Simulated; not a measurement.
**NHS (singlet): one geometry, many settings at distance N1–S2 = 1.223 Å**

What do other methods and options give for NHS (singlet) at this geometry, and how long do they take?

Method: the settings change from run to run; program: unnamed code, Gaussian basis.

23 further runs of the same task are left out: 2 for a known fault of the program, 1 for a mislabelled method, 17 that didn't finish, 3 set aside as unsound or not needed.

## Step 1: The system

The geometry derives from a PBE0/def2-TZVP stationary point (not a proven minimum). One bond is set to the value named and the two fragments are kept rigid.

3 atoms, charge 0, spin multiplicity 1.

Atoms are counted from 1 here; the program's logs count them from 0.

Bond lengths: N1–S2 1.223 Å, N1–H3 1.028 Å. Angles: S2–N1–H3 109.6°.

As a file:

```mol
HNS
  3D, bonds by distance, orders not assigned

  3  2  0  0  0  0  0  0  0  0999 V2000
    0.0000   -0.1046    0.8192 N   0  0
    0.0000    0.0198   -0.3975 S   0  0
    0.0000    0.8239    1.2614 H   0  0
  1  2  8  0
  1  3  8  0
M  END
```

## Step 2: CASSCF(2,3)/cc-pVDZ

File in.yaml:

```yaml
crystal:
  periodic: [false, false, false]
  atoms:
    - {symbol: N, position_ang: [0.000000, -0.104593, 0.819174]}
    - {symbol: S, position_ang: [0.000000, 0.019791, -0.397485]}
    - {symbol: H, position_ang: [0.000000, 0.823856, 1.261414]}
basis:
  gaussian: {orbitals: cc-pVDZ}
correlation: {active_space: {window: {electrons: 2, orbitals: 3}, states: [{multiplicity: 1, weights: [0.5, 1, 0.5]}]}}
output: {forces: true}
```

Command:

```
$ dft run in.yaml --threads 1 --pin off --events-out ev --progress --plain --max-ram 2393MiB
```

Log:

```text
Functional definition: HF
  name "HF"
  cite "Fock, Z. Phys. 61, 126 (1930) doi:10.1007/BF01340294"
  parent pbe
  exchange = exact_x
  correlation = 0
703 factors; integrals over basis functions are off by at most 1.8e-7 eV
mean field evaluation 1: about -12306.0561 eV, gradient 2.2e1 eV
mean field evaluation 2: about -12306.0647 eV, gradient 2.2e1 eV
mean field evaluation 4: about -12307.0999 eV, gradient 2.1e0 eV
mean field evaluation 8: about -12307.1143 eV, gradient 2.5e-4 eV
mean field -12307.11432508 eV, -452.2781093852 hartree, gradient 2.4e-6 eV, S^2 0.000000; 0 other end points of the search recorded, 0 dependent functions left out
reference -12307.11432508 eV, -452.2781093852 hartree; 12, 12 occupied and 25, 25 virtual orbitals, 703 factors
state -12307.11089503 eV, -452.2779833331 hartree
state -12306.11324357 eV, -452.2413203180 hartree
state -12304.01625596 eV, -452.1642574447 hartree
the calculation of the forces begins
Total energy: -12305.83840953 eV, -452.2312203534 hartree
Atom 0 at     0.000000    -0.104593     0.819174 Å, force    -0.000000    -1.433803    44.183025 eV/Å
Atom 1 at     0.000000     0.019791    -0.397485 Å, force     0.000000     2.813645   -46.001527 eV/Å
Atom 2 at     0.000000     0.823856     1.261414 Å, force     0.000000    -1.379842     1.818503 eV/Å
Dipole moment:    -0.000000     0.322545     0.080992 e Å
```

Run time: 1.8 s. Hardware: 1 thread of Arm Neoverse V2, shared host.

From the report: 9 determinants; active occupations (of the averaged states) 1.00, 1.00, 0.00.

## Step 3: CISD/STO-3G

File in.yaml:

```yaml
crystal:
  periodic: [false, false, false]
  atoms:
    - {symbol: N, position_ang: [0.000000, -0.104593, 0.819174]}
    - {symbol: S, position_ang: [0.000000, 0.019791, -0.397485]}
    - {symbol: H, position_ang: [0.000000, 0.823856, 1.261414]}
basis:
  gaussian: {orbitals: STO-3G}
correlation: {active_space: {ras: {orbitals: [12, 0, 3], electrons: 24, max_holes: 2, max_particles: 2}, fixed_orbitals: true}}
```

Same command.

Log:

```text
Functional definition: HF
  name "HF"
  cite "Fock, Z. Phys. 61, 126 (1930) doi:10.1007/BF01340294"
  parent pbe
  exchange = exact_x
  correlation = 0
179 factors; integrals over basis functions are off by at most 1.8e-5 eV
mean field evaluation 1: about -12166.3569 eV, gradient 7.1e0 eV
mean field evaluation 2: about -12166.3992 eV, gradient 7.1e0 eV
mean field evaluation 4: about -12166.6002 eV, gradient 6.6e-1 eV
mean field evaluation 8: about -12166.6030 eV, gradient 1.8e-6 eV
mean field -12166.60303450 eV, -447.1144146983 hartree, gradient 2.8e-6 eV, S^2 0.000000; 0 other end points of the search recorded, 0 dependent functions left out
reference -12166.60303450 eV, -447.1144146983 hartree; 12, 12 occupied and 3, 3 virtual orbitals, 179 factors
state -12168.96702575 eV, -447.2012897743 hartree
Total energy: -12168.96702575 eV, -447.2012897743 hartree
```

Wall time 0.15 s (1 thread of Arm Neoverse V2, shared host).

From the report: 897 determinants.

## Step 4: HF/cc-pVDZ

File in.yaml:

```yaml
crystal:
  periodic: [false, false, false]
  atoms:
    - {symbol: N, position_ang: [0.000000, -0.104593, 0.819174]}
    - {symbol: S, position_ang: [0.000000, 0.019791, -0.397485]}
    - {symbol: H, position_ang: [0.000000, 0.823856, 1.261414]}
basis:
  gaussian: {orbitals: cc-pVDZ}
magnetization: {spin_polarized: false}
hamiltonian: {xc: hf}
output: {orbitals: {seedname: orbitals}}
```

Same command.

Log:

```text
Functional definition: HF
  name "HF"
  cite "Fock, Z. Phys. 61, 126 (1930) doi:10.1007/BF01340294"
  parent pbe
  exchange = exact_x
  correlation = 0
373 factors; integrals over basis functions are off by at most 1.5e-3 eV
mean field evaluation 1: about -12306.0562 eV, gradient 2.2e1 eV
mean field evaluation 2: about -12306.0646 eV, gradient 2.2e1 eV
mean field evaluation 4: about -12307.0998 eV, gradient 2.1e0 eV
mean field evaluation 8: about -12307.1142 eV, gradient 2.5e-4 eV
mean field -12307.11424220 eV, -452.2781063392 hartree, gradient 1.7e-5 eV, S^2 0.000000; 0 other end points of the search recorded, 0 dependent functions left out
reference -12307.11424220 eV, -452.2781063392 hartree; 12, 12 occupied and 25, 25 virtual orbitals, 373 factors
Total energy: -12307.11424220 eV, -452.2781063392 hartree
```

Wall time 0.18 s (1 thread of Arm Neoverse V2, shared host).

## Step 5: HF/aug-cc-pVDZ

in.yaml: that of step 4 with these lines changed.

```diff
@@ -7,5 +7,6 @@
 basis:
-  gaussian: {orbitals: cc-pVDZ}
-magnetization: {spin_polarized: false}
+  gaussian: {orbitals: aug-cc-pVDZ}
+magnetization: {spin_polarized: true, initial_magnetization: 0}
 hamiltonian: {xc: hf}
+accuracy: high
 output: {orbitals: {seedname: orbitals}}
```

Launched as before.

Log:

```text
Functional definition: HF
  name "HF"
  cite "Fock, Z. Phys. 61, 126 (1930) doi:10.1007/BF01340294"
  parent pbe
  exchange = exact_x
  correlation = 0
1110 factors; integrals over basis functions are off by at most 3.5e-9 eV
mean field evaluation 1: about -12305.9130 eV, gradient 1.9e1 eV
mean field evaluation 2: about -12305.9171 eV, gradient 1.9e1 eV
mean field evaluation 4: about -12307.3913 eV, gradient 1.6e0 eV
mean field evaluation 8: about -12307.4098 eV, gradient 4.3e-3 eV
mean field evaluation 16: about -12307.6169 eV, gradient 1.2e-1 eV
mean field evaluation 32: about -12307.4098 eV, gradient 2.4e-2 eV
mean field evaluation 64: about -12304.8862 eV, gradient 1.3e1 eV
mean field evaluation 96: about -12307.6012 eV, gradient 4.7e-1 eV
mean field evaluation 128: about -12307.2489 eV, gradient 1.5e-1 eV
mean field -12307.61817104 eV, -452.2966253825 hartree, gradient 2.5e-8 eV, S^2 0.678289; 7 other end points of the search recorded, 0 dependent functions left out
reference -12307.61817104 eV, -452.2966253825 hartree; 12, 12 occupied and 47, 47 virtual orbitals, 1110 factors
Total energy: -12307.61817104 eV, -452.2966253825 hartree
```

It took 2.6 s on 1 thread of Arm Neoverse V2, shared host.

From the report: ⟨S²⟩ of the determinant 0.678 (pure singlet: 0.00). The determinant is far from a pure spin state, so its energy mixes those of several spin states (harmless only where they are near-degenerate, as at dissociation).

## Step 6: BCCD(T) on UHF/6-31G*

in.yaml: that of step 5 with these lines changed.

```diff
@@ -7,6 +7,7 @@
 basis:
-  gaussian: {orbitals: aug-cc-pVDZ}
+  gaussian: {orbitals: "6-31G*"}
 magnetization: {spin_polarized: true, initial_magnetization: 0}
-hamiltonian: {xc: hf}
+hamiltonian: {pseudopotentials: {relativity: scalar}}
+correlation: {method: bccd_t, electrons: outside_noble_gas}
 accuracy: high
-output: {orbitals: {seedname: orbitals}}
+scf: {lower_state_search: off}
```

The command is unchanged.

Log:

```text
Functional definition: HF
  name "HF"
  cite "Fock, Z. Phys. 61, 126 (1930) doi:10.1007/BF01340294"
  parent pbe
  exchange = exact_x
  correlation = 0
these checks for a lower state are left out or cut short: stability, starts, cluster_reference, orbital_swaps, neighbouring_geometries, increment
669 factors; integrals over basis functions are off by at most 3.0e-9 eV
mean field evaluation 1: about -12332.5821 eV, gradient 1.6e1 eV
mean field evaluation 2: about -12332.5954 eV, gradient 1.6e1 eV
mean field evaluation 4: about -12333.6420 eV, gradient 1.5e0 eV
mean field evaluation 8: about -12333.6570 eV, gradient 1.5e-3 eV
mean field -12333.65704339 eV, -453.2535362914 hartree, gradient 1.8e-8 eV, S^2 0.000000; 0 other end points of the search recorded, 0 dependent functions left out
6 core orbitals not correlated: weight in the atoms' cores, before any rotation towards them, 1.000 or more for the frozen orbitals, at most 0.000 for the correlated occupied ones
reference -12333.65704339 eV, -453.2535362914 hartree; 6, 6 occupied and 24, 24 virtual orbitals, 669 factors
second order -7.15551563 eV of doubles, -0.00000000 eV of singles
cycle   1  -7.49634882 eV  change   -3.4e-1 eV  update   5.7e-2
cycle   2  -7.70261905 eV  change   -2.1e-1 eV  update   2.0e-2
cycle   3  -7.72870255 eV  change   -2.6e-2 eV  update   7.9e-3
cycle   4  -7.72804382 eV  change    6.6e-4 eV  update   3.7e-3
cycle   5  -7.72853622 eV  change   -4.9e-4 eV  update   1.7e-3
cycle   6  -7.72833250 eV  change    2.0e-4 eV  update   6.7e-4
cycle   7  -7.72844490 eV  change   -1.1e-4 eV  update   2.3e-4
cycle   8  -7.72846593 eV  change   -2.1e-5 eV  update   9.2e-5
cycle   9  -7.72848016 eV  change   -1.4e-5 eV  update   4.1e-5
cycle  10  -7.72848846 eV  change   -8.3e-6 eV  update   1.3e-5
cycle  11  -7.72849188 eV  change   -3.4e-6 eV  update   5.0e-6
cycle  12  -7.72849108 eV  change    8.0e-7 eV  update   1.7e-6
cycle  13  -7.72849082 eV  change    2.6e-7 eV  update   6.5e-7
cycle  14  -7.72849046 eV  change    3.6e-7 eV  update   2.2e-7
cycle  15  -7.72849048 eV  change   -2.0e-8 eV  update   7.6e-8
cycle  16  -7.72849049 eV  change   -7.9e-9 eV  update   3.3e-8
cycle  17  -7.72849051 eV  change   -2.4e-8 eV  update   2.2e-8
cycle  18  -7.72849051 eV  change    3.2e-9 eV  update   2.6e-8
cycle  19  -7.72848993 eV  change    5.8e-7 eV  update   1.3e-7
cycle  20  -7.72848992 eV  change    6.8e-9 eV  update   5.2e-8
cycle  21  -7.72848987 eV  change    5.6e-8 eV  update   2.8e-8
cycle  22  -7.72848986 eV  change    7.8e-9 eV  update   2.1e-8
cycle  23  -7.72848986 eV  change    1.3e-9 eV  update   2.0e-8
cycle  24  -7.72848984 eV  change    2.0e-8 eV  update   1.7e-8
cycle  25  -7.72848984 eV  change  -7.3e-10 eV  update   6.2e-9
cycle  26  -7.72848984 eV  change   -1.2e-9 eV  update   2.2e-9
cycle  27  -7.72848984 eV  change   8.4e-10 eV  update  8.4e-10
perturbative correction -0.21952822 eV, -0.0080675134 hartree
Total energy: -12341.60506145 eV, -453.5456205679 hartree
Relativity: scalar
Checks for a lower state left out: stability, starts, cluster_reference, orbital_swaps, neighbouring_geometries, increment
```

Wall time 1.6 s (1 thread of Arm Neoverse V2, shared host).

From the report: ⟨S²⟩ of the determinant 0.000 (pure singlet: 0.00); correlation -7.9480 eV; largest double amplitude 0.09.

(Continued in part 2 of 2.)
